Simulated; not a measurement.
Rock-salt CaTe was calculated with LDA (PAW).

Settings: plane-wave cutoff 520 eV, 10×10×10 k mesh, Fermi–Dirac smearing 0.01 eV, scalar-relativistic PAW data made under PBE.

Equation-of-state points:

| V (Å³/atom) | E − E_lowest (meV/atom) | P (GPa) |
|---|---|---|
| 28.125 | 16.49 | 3.11 |
| 28.724 | 7.05 | 1.96 |
| 29.322 | 1.68 | 0.93 |
| 29.920 | 0.00 | -0.01 |
| 30.519 | 1.64 | -0.86 |
| 31.117 | 6.29 | -1.62 |
| 31.716 | 13.65 | -2.31 |

Question: Estimate the bulk modulus and its pressure derivative from these points.

Answer: V0 = 29.914 Å³/atom, B0 = 44.5 GPa, B′ = 4.1 (fit to the energies at full precision).

Measured, for comparison: bulk modulus 41.8 GPa (temperature not stated, no zero-point or thermal correction; as tabulated in Roshan et al. (2021), arXiv:2110.13857); equilibrium volume per atom 31.98 Å³/atom (room temperature, no zero-point or thermal correction; as tabulated in Lucero et al. (2012), arXiv:1111.4515). Computed less measured: bulk modulus +6 % (against room or unstated temperature, where such soft solids are markedly softer), equilibrium volume per atom -6.5 %.

Spin–orbit coupling is not included.

The program is a quantum-chemistry and plane-wave code.
